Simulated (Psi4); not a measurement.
# A workflow on C5H6 (cyclopentadiene)

We compute a structure relaxation (PBE0-D4/def2-SVP), then vibrational wavenumbers of C5H6 (cyclopentadiene). 

The calculation is run with Psi4 1.11.

**The experiment to reproduce.**

NIST CCCBDB quotes, for the gas: dipole moment 0.42 D.

The results are compared with them further down.

### Step 1. The system as given

C5H6 has 11 atoms, charge 0, and is taken as a singlet. SMILES: `C1=CCC=C1`. Geometry: relaxed at PBE0-D4/def2-TZVP. The run starts from this shape.

Bond lengths: C1–C2 1.342 Å, C2–C3 1.493 Å, C3–C4 1.493 Å, C1–C5 1.460 Å, C4–C5 1.342 Å, C1–H6 1.082 Å, C2–H7 1.081 Å, C3–H8 1.098 Å, C3–H9 1.098 Å, C4–H10 1.081 Å, C5–H11 1.082 Å. Some angles: C1–C2–C3 109.1°, C2–C1–C5 109.2°, C2–C3–C4 103.4°, C3–C4–C5 109.1°, C1–C5–C4 109.2°, C1–C2–H7 126.8°, C3–C2–H7 124.1°, C2–C1–H6 126.1°, C5–C1–H6 124.7°, C2–C3–H8 112.0°.

### Step 2. A structure relaxation at PBE0-D4/def2-SVP (density fitting) (run 1)

Contents of c5h6.dat:

```
memory 1600 mb

molecule geom {
  0 1
  C     -1.190900     0.435600    -0.253200
  C     -0.728000     0.015400     0.934400
  C      0.696000    -0.404800     0.781800
  C      0.975900    -0.162000    -0.664000
  C     -0.129400     0.325400    -1.248800
  H     -2.189500     0.800700    -0.455900
  H     -1.275300    -0.023600     1.866100
  H      0.845500    -1.456900     1.058000
  H      1.366100     0.173100     1.432000
  H      1.927600    -0.357200    -1.138600
  H     -0.232600     0.597500    -2.291400
  units angstrom
}

set globals {
  basis        def2-SVP
  geom_maxiter 60
}

result, w = optimize("pbe0-d4", return_wfn=True)
print_variables()
```

Launch:

```console
$ psi4 -n 1 c5h6.dat c5h6.out
```

c5h6.out:

```text
Psi4 1.11 release

gradient() will perform analytic gradient computation.

   => Loading Basis Set <=

    Name: DEF2-SVP
    Role: ORBITAL
    Keyword: BASIS

   => PBE0-D4(BJ,EEQ)ATM: Empirical Dispersion <=

        a1 =       0.400856
        a2 =       5.029288
       alp =      16.000000
        s6 =       1.000000
        s8 =       1.200655
        s9 =       1.000000
        ga =       3.000000
        gc =       2.000000
        wf =       6.000000

         ---------------------------------------------------------
                                   SCF
                              RKS Reference
                        1 Threads,   1525 MiB Core
         ---------------------------------------------------------

  ==> Geometry <==

    Molecular point group: c1
    Full point group: C1

    Geometry (in Angstrom), charge = 0, multiplicity = 1:

       Center              X                  Y                   Z               Mass
    ------------   -----------------  -----------------  -----------------  -----------------
         C           -1.129253809088     0.401583055920    -0.178651203191    12.000000000000
         C           -0.666353809088    -0.018616944080     1.008948796809    12.000000000000
         C            0.757646190912    -0.438816944080     0.856348796809    12.000000000000
[... 7 lines of this table left out ...]
         H           -0.170953809088     0.563483055920    -2.216851203191     1.007825032230

  Running in c1 symmetry.

  Rotational constants: A =      0.28529  B =      0.27778  C =      0.14447 [cm^-1]
  Rotational constants: A =   8552.69297  B =   8327.53413  C =   4331.10422 [MHz]
  Nuclear repulsion =  157.413912324004343

  Charge       = 0
  Multiplicity = 1
  Electrons    = 36
  Nalpha       = 18
  Nbeta        = 18

  ==> Algorithm <==

  SCF Algorithm Type is DF.
  DIIS enabled.
  MOM disabled.
  Fractional occupation disabled.
  Guess Type is SAD.
  Energy threshold   = 1.00e-08
  Density threshold  = 1.00e-08
  Integral threshold = 1.00e-12

  ==> Primary Basis <==

  Basis Set: DEF2-SVP
    Blend: DEF2-SVP
    Number of shells: 48
    Number of basis functions: 100
    Number of Cartesian functions: 105
    Spherical Harmonics?: true
    Max angular momentum: 2

  ==> DFT Potential <==

   => LibXC <=

    Version 7.1.2

   => Composite Functional: PBE0-D4BJEEQATM <=

    PBE0-d4bjeeqatm Hyb-GGA Exchange-Correlation Functional

    Deriv               =              1
    GGA                 =           TRUE
    Meta                =          FALSE

    Exchange Hybrid     =           TRUE
    MP2 Hybrid          =          FALSE

   => Exchange Functionals <=

    0.7500   Perdew, Burke & Ernzerhof

   => Exact (HF) Exchange <=

    0.2500               HF

   => Correlation Functionals <=

    1.0000   Perdew, Burke & Ernzerhof

   => LibXC Density Thresholds  <==

    XC_HYB_GGA_XC_PBEH:  1.00E-15

   => Molecular Quadrature <=

    Radial Scheme          =       TREUTLER
    Pruning Scheme         =           NONE
    Nuclear Scheme         =       TREUTLER

    Blocking Scheme        =         OCTREE
    BS radius alpha        =              1
    Pruning alpha          =              1
    Radial Points          =             75
    Spherical Points       =            302
    Total Points           =         233674
    Total Blocks           =           1763
    Max Points             =            256
    Max Functions          =            100
    Weights Tolerance      =       1.00E-15

   => Loading Basis Set <=

    Name: (DEF2-SVP AUX)
    Role: JKFIT
    Keyword: DF_BASIS_SCF

  ==> Integral Setup <==

  DFHelper Memory: AOs need 0.040 GiB; user supplied 0.534 GiB.
  SCF_SUBTYPE=INCORE selected. In-core MEM_DF algorithm will be used.
  Using in-core AOs.

  ==> MemDFJK: Density-Fitted J/K Matrices <==

    J tasked:                   Yes
    K tasked:                   Yes
    wK tasked:                   No
    Memory [MiB]:               546
    Algorithm:                 Core
    Schwarz Cutoff:           1E-12
    Mask sparsity (%):       0.1200
    Fitting Condition:        1E-10

   => Auxiliary Basis Set <=

  Basis Set: (DEF2-SVP AUX)
    Blend: DEF2-UNIVERSAL-JKFIT
    Number of shells: 161
    Number of basis functions: 483
    Number of Cartesian functions: 565
    Spherical Harmonics?: true
    Max angular momentum: 4

  Cached 100.0% of DFT collocation blocks in 0.583 [GiB].

  Minimum eigenvalue in the overlap matrix is 9.2983680191E-04.
  Reciprocal condition number of the overlap matrix is 1.4152498341E-04.
    Using symmetric orthogonalization.

  ==> Pre-Iterations <==

  SCF Guess: Superposition of Atomic Densities via on-the-fly atomic UHF (no occupation information).

   -------------------------
    Irrep   Nso     Nmo
   -------------------------
     A        100     100
   -------------------------
    Total     100     100
   -------------------------

  ==> Iterations <==

                           Total Energy        Delta E     RMS |[F,P]|

[... 2 lines left out ...]
   @DF-RKS iter   2:  -193.33202681147824    8.21697e-02   8.60351e-03 ADIIS/DIIS
[... 2 lines left out ...]
   @DF-RKS iter   5:  -193.73409918452680   -2.82715e-04   1.36516e-04 ADIIS/DIIS
[... 2 lines left out ...]
   @DF-RKS iter   8:  -193.73419962130441   -7.84864e-08   1.80494e-07 DIIS
[... 2 lines left out ...]
  Energy and wave function converged.
[... 37 lines left out ...]
    Nuclear Repulsion Energy =            157.4139123240043432
[... 2 lines left out ...]
    DFT Exchange-Correlation Energy =     -22.0914901185303343
[... 2 lines left out ...]
    Total Energy =                       -193.7341996215775453
[... 16 lines left out ...]
 Dipole Z            :         -0.7102423            0.8601215            0.1498791
[... 123 lines left out ...]
	Measures of convergence in internal coordinates in au.
[... 87 lines left out ...]
    Weights Tolerance      =       1.00E-15
[... 59 lines left out ...]
   @DF-RKS iter   1:  -193.73463089929737   -2.77246e-02   1.00141e-04 ADIIS/DIIS
[... 2 lines left out ...]
   @DF-RKS iter   4:  -193.73469747842395   -6.12850e-08   6.34175e-06 DIIS
[... 2 lines left out ...]
   @DF-RKS iter   7:  -193.73469769660008   -1.66494e-10   6.09998e-08 DIIS
[... 8 lines left out ...]
    Final Occupation by Irrep:
[... 10 lines left out ...]
    One-Electron Energy =                -569.6295519835057348
[... 2 lines left out ...]
    Empirical Dispersion Energy =          -0.0069132500315554
[... 16 lines left out ...]
 Dipole X            :         -0.6322621            0.7660491            0.1337869
[... 44 lines left out ...]
    Weights Tolerance      =       1.00E-15
[... 54 lines left out ...]
	   Step    Total Energy     Delta E     Max Force     RMS Force      Max Disp      RMS Disp
[... 97 lines left out ...]
                           Total Energy        Delta E     RMS |[F,P]|
[... 3 lines left out ...]
   @DF-RKS iter   2:  -193.73470235837007    1.32309e-07   1.19382e-05 DIIS
[... 2 lines left out ...]
   @DF-RKS iter   5:  -193.73470311179253   -2.69080e-09   5.67926e-08 DIIS
[... 2 lines left out ...]
  Energy and wave function converged.
[... 16 lines left out ...]
    Nuclear Repulsion Energy =            156.6847775137069050
[... 2 lines left out ...]
    DFT Exchange-Correlation Energy =     -22.0651032065160209
[... 2 lines left out ...]
    Total Energy =                       -193.7347031118122231
[... 16 lines left out ...]
 Dipole Z            :         -0.7135978            0.8649286            0.1513308
[... 92 lines left out ...]
	Measures of convergence in internal coordinates in au.
[... 76 lines left out ...]
    Weights Tolerance      =       1.00E-15
[... 22 lines left out ...]
   @DF-RKS iter   1:  -193.73470324891005    2.14756e-04   2.10976e-06 DIIS
[... 2 lines left out ...]
   @DF-RKS iter   4:  -193.73470328924211   -2.68773e-09   2.85857e-07 DIIS
[... 2 lines left out ...]
  Energy and wave function converged.
[... 37 lines left out ...]
    Nuclear Repulsion Energy =            156.6928137057142862
[... 2 lines left out ...]
    DFT Exchange-Correlation Energy =     -22.0652580829508445
[... 2 lines left out ...]
    Total Energy =                       -193.7347032896820167
[... 16 lines left out ...]
 Dipole Z            :         -0.7136816            0.8653321            0.1516505
[... 27 lines left out ...]
   => Molecular Quadrature <=

    Radial Scheme          =       TREUTLER
    Pruning Scheme         =           NONE
    Nuclear Scheme         =       TREUTLER

    Blocking Scheme        =         OCTREE
    BS radius alpha        =              1
    Pruning alpha          =              1
    Radial Points          =             75
    Spherical Points       =            302
    Total Points           =         233746
    Total Blocks           =           1760
    Max Points             =            256
    Max Functions          =            100
    Weights Tolerance      =       1.00E-15

  -Total Gradient:
     Atom            X                  Y                   Z
    ------   -----------------  -----------------  -----------------
       1        0.000071041053     0.000099691680     0.000060215670
       2       -0.000054932014    -0.000140953080    -0.000086462621
       3        0.000044070650     0.000141790322     0.000032964654
[... 7 lines of this table left out ...]
      11       -0.000008253679     0.000009242593    -0.000009841563

	total time  =          2 seconds =       0.03 minutes

    			-----------------------------------------

    			 OPTKING 3.0: for geometry optimizations

    			        with contributions from

    			-----------------------------------------

	                            ===> Fragment 1 <==

	 Z (Atomic Numbers)          Masses                          Geom
	       6.000000            12.000000         -2.14186057  0.76353017 -0.34126844
	       6.000000            12.000000         -1.26130930 -0.03802871  1.91564720
	       6.000000            12.000000          1.43509658 -0.83013187  1.62195135
[... 7 lines of this table left out ...]
	       1.000000             1.007825         -0.32713417  1.07193861 -4.21493106

	 - Coordinate -           - BOHR/RAD -       - ANG/DEG -
	 R(1,2)           =         2.551771           1.350339
	 R(1,5)           =         2.765249           1.463307
	 R(1,6)           =         2.062900           1.091640
[... 49 lines of this table left out ...]
	 D(10,4,5,11)     =        -0.000015          -0.000843

	        --- Internal Coordinate Step in ANG or DEG, aJ/ANG or AJ/DEG ---
	-------------------------------------------------------------------------------
	           Coordinate      Previous         Force          Change          New
	           ----------      --------        ------          ------        ------
	               R(1,2)       1.35034        0.00029        0.00005       1.35039
	               R(1,5)       1.46331        0.00008       -0.00001       1.46329
	               R(1,6)       1.09164       -0.00010       -0.00002       1.09162
[... 49 lines of this table left out ...]
	         D(10,4,5,11)      -0.00084        0.00000        0.00084      -0.00000
	-------------------------------------------------------------------------------

	                                 ==> Convergence Check <==

	Measures of convergence in internal coordinates in au.

	Criteria marked as inactive (o), active & met (*), and active & unmet ( ).

	----------------------------------------------------------------------------------------------
	   Step    Total Energy     Delta E     Max Force     RMS Force      Max Disp      RMS Disp
	----------------------------------------------------------------------------------------------
	  Convergence Criteria     1.00e-06 *    3.00e-04 *             o    1.20e-03 *             o
	----------------------------------------------------------------------------------------------
	     4    -193.73470329   -1.78e-07 *    6.40e-05 *    2.22e-05 o    1.59e-03      5.16e-04 o  ~
	----------------------------------------------------------------------------------------------

Next Geometry in Ang
	Fragment 1 (Ang)

	    C  -1.1335928853   0.4036048344  -0.1807318413
	    C  -0.6672662096  -0.0195494664   1.0138510674
	    C   0.7593587813  -0.4394841594   0.8582560676
[... 7 lines of this table left out ...]
	    H  -0.1730599221   0.5673431265  -2.2304396077

    Final optimized geometry and variables:
    Molecular point group: c1
    Full point group: C1

    Geometry (in Angstrom), charge = 0, multiplicity = 1:

    C           -1.133423802517     0.404042767190    -0.180591481535
    C           -0.667456137859    -0.020123924253     1.013716841516
    C            0.759420407829    -0.439286867579     0.858299693325
[... 7 lines of this table left out ...]
    H           -0.173111948065     0.567245484121    -2.230445461480

  Variable Map:
  ----------------------------------------------------------------------------
  "CURRENT ENERGY"                                  =>    -193.734703289682
  "CURRENT REFERENCE ENERGY"                        =>    -193.734703289682
  "DD SOLVATION ENERGY"                             =>       0.000000000000
  "DFT FUNCTIONAL TOTAL ENERGY"                     =>    -193.727788175790
  "DFT TOTAL ENERGY"                                =>    -193.734703289682
  "DFT VV10 ENERGY"                                 =>       0.000000000000
  "DFT XC ENERGY"                                   =>     -22.065258082951
  "DISPERSION CORRECTION ENERGY"                    =>      -0.006915113892
  "GRID ELECTRONS ALPHA"                            =>      17.999975835319
  "GRID ELECTRONS BETA"                             =>      17.999975835319
  "GRID ELECTRONS TOTAL"                            =>      35.999951670639
  "NUCLEAR REPULSION ENERGY"                        =>     156.692813705714
  "ONE-ELECTRON ENERGY"                             =>    -569.825023369979
  "OPTIMIZATION ITERATIONS"                         =>       4.000000000000
  "PBE0-D4(BJ,EEQ)ATM DISPERSION CORRECTION ENERGY" =>      -0.006915113892
  "PCM POLARIZATION ENERGY"                         =>       0.000000000000
  "PE ENERGY"                                       =>       0.000000000000
  "SCF ITERATION ENERGY"                            =>    -193.734703289682
  "SCF ITERATIONS"                                  =>       6.000000000000
  "SCF TOTAL ENERGY"                                =>    -193.734703289682
  "TWO-ELECTRON ENERGY"                             =>     241.469679571426
  "XC GRID RADIAL POINTS"                           =>      75.000000000000
  "XC GRID SPHERICAL POINTS"                        =>     302.000000000000
  "XC GRID TOTAL POINTS"                            =>  233746.000000000000

  Array Variable Map:
  ----------------------------------------------------------------------------
  "-D GRADIENT"                                     =>      -0.000122935117 ... -0.000062878213 11 by 3
  "CURRENT DIPOLE"                                  =>       0.134214275409 ... 0.151650546387 1 by 3
  "CURRENT GRADIENT"                                =>       0.000071041053 ... -0.000009841563 11 by 3
  "DFT TOTAL GRADIENT"                              =>       0.000071041053 ... -0.000009841563 11 by 3
  "DISPERSION CORRECTION GRADIENT"                  =>      -0.000122935117 ... -0.000062878213 11 by 3
  "PBE0-D4(BJ,EEQ)ATM DISPERSION CORRECTION GRADIENT" =>      -0.000122935117 ... -0.000062878213 11 by 3
  "SCF DIPOLE"                                      =>       0.134214275409 ... 0.151650546387 1 by 3
  "SCF TOTAL ENERGIES"                              =>    -193.734918004416 ... -193.734703289682 1 by 7
  "SCF TOTAL GRADIENT"                              =>       0.000071041053 ... -0.000009841563 11 by 3

    Psi4 run time: 0:00:59.34

[set-up sections that repeat, and orbital energies of the middle runs, are left out above]
```

The script printed:

```text
Optimizer: Optimization complete!
```

Run time: 62 s. Hardware: 1 thread of AMD EPYC 7R43 (Zen 3), shared host; peak memory 0.91 GiB.

Steps, from the record of the run:

```tsv
step	energy from the first frame kept (eV)	largest force (eV/Å)
0	0.0000	0.3562
1	-0.0136	0.0691
2	-0.0137	0.0163
3	-0.0137	0.0090
```

After the run. Bond lengths: C1–C2 1.350 Å, C2–C3 1.495 Å, C3–C4 1.495 Å, C1–C5 1.463 Å, C4–C5 1.350 Å, C1–H6 1.092 Å, C2–H7 1.091 Å, C3–H8 1.107 Å, C3–H9 1.107 Å, C4–H10 1.091 Å, C5–H11 1.092 Å. Some angles: C1–C2–C3 109.0°, C2–C1–C5 109.2°, C2–C3–C4 103.6°, C3–C4–C5 109.0°, C1–C5–C4 109.2°, C1–C2–H7 126.8°, C3–C2–H7 124.3°, C2–C1–H6 126.1°, C5–C1–H6 124.7°, C2–C3–H8 112.0°.

### Step 3. Vibrational wavenumbers at PBE0-D4/def2-SVP (density fitting) (run 2)

Contents of run.py:

```python
import psi4

psi4.set_memory('1600 MB')
psi4.set_num_threads(1)
psi4.core.set_output_file('run.log', False)

m = psi4.geometry("""
C     -1.195070     0.438060    -0.255140
C     -0.729102     0.013893     0.939168
C      0.697774    -0.405270     0.783751
C      0.980642    -0.163724    -0.664514
C     -0.131071     0.326759    -1.253531
H     -2.202069     0.806899    -0.459074
H     -1.281742    -0.025660     1.878745
H      0.851029    -1.464629     1.064528
H      1.373869     0.174815     1.440262
H      1.940554    -0.360497    -1.143709
H     -0.234758     0.601262    -2.304994
""")

psi4.set_options(dict(t=900.0, rotational_symmetry_number=2))

result, w = psi4.frequency("pbe0-d4/def2-SVP", molecule=m, return_wfn=True)
print(f'total energy {result:.8f} hartree = {result * 27.211386:.5f} eV')
print('wavenumbers / cm^-1:', w.frequencies().np.round(1))
for k in ('ZPVE', 'ENTHALPY', 'GIBBS FREE ENERGY'):
    print(f'{k}: {psi4.variable(k):.8f} Eh')
```

Launch:

```console
$ python run.py
```

run.log, shortened:

```text
[...]
  Running in c1 symmetry.
[...]
  Nuclear repulsion =  156.692817701913810
[...]
  Multiplicity = 1
[...]
  Nalpha       = 18
  Nbeta        = 18
[...]
    Number of basis functions: 100
[...]
   @DF-RKS iter   1:  -193.41817501816698   -1.62691e-02   7.27824e-03 ADIIS/DIIS
[...]
   @DF-RKS iter  11:  -193.73470704548853   -2.51816e-11   5.03204e-09 DIIS
[...]
  @DF-RKS Final Energy:  -193.73470704548853
   => Energetics <=
    Nuclear Repulsion Energy =            156.6885107455279353
    One-Electron Energy =                -569.8166270750975855
    Two-Electron Energy =                 241.4653171301236512
    DFT Exchange-Correlation Energy =     -22.0649928323365927
    Empirical Dispersion Energy =          -0.0069150137059246
    VV10 Nonlocal Energy =                  0.0000000000000000
    Total Energy =                       -193.7347070454885340
[...]
  -Total Gradient:
     Atom            X                  Y                   Z
    ------   -----------------  -----------------  -----------------
       1        0.000091641605     0.000096717009     0.000069358146
       2       -0.000074620669    -0.000137426872    -0.000082706578
       3        0.000129382539     0.000106557676     0.000019163996
       4        0.000336455022    -0.000097956826    -0.000391962164
       5        0.000057587147    -0.000335181873     0.001221543464
       6       -0.000009764192     0.000016135155    -0.000007290873
       7        0.000003201999    -0.000018035111     0.000016804630
       8       -0.000035542208    -0.000020281845    -0.000015284106
       9        0.000024212529     0.000028503533     0.000008177651
      10       -0.000429268756     0.000071328843     0.000383992815
      11       -0.000101744780     0.000290649462    -0.001214582982
[...]
  ==> Harmonic Vibrational Analysis <==
[...]
  Freq [cm^-1]                 332.8167            527.6333            682.1512
[...]
  IR activ [km/mol]            11.5975              0.0165             63.3506
[...]
  Freq [cm^-1]                 719.4703            808.3902            811.1280
[...]
  Freq [cm^-1]                1263.0975           1334.1985           1362.4001
[...]
  Freq [cm^-1]                1417.8403           1594.6495           1674.5238
[...]
  Freq [cm^-1]                3047.2770           3088.4869           3225.1331
[...]
  Freq [cm^-1]                3234.7130           3253.0816           3260.5857
[...]
```

The script printed:

```text
Warning: used thermodynamics relations inappropriate for low-frequency modes: ['332.8167' '527.6333']
total energy -193.73470329 hartree = -5271.78979 eV
wavenumbers / cm^-1: [ 332.8  527.6  682.2  719.5  808.4  811.1  903.4  937.2  968.2  972.6
  980.7 1031.2 1098.3 1105.5 1119.6 1263.1 1334.2 1362.4 1417.8 1594.6
 1674.5 3047.3 3088.5 3225.1 3234.7 3253.1 3260.6]
ZPVE: 0.09284542 Eh
ENTHALPY: -193.60536713 Eh
GIBBS FREE ENERGY: -193.74726569 Eh
```

It took 15 min on 1 thread of AMD EPYC 7R43 (Zen 3), shared host; peak memory 0.87 GiB.

(Continued in part 2 of 2.)
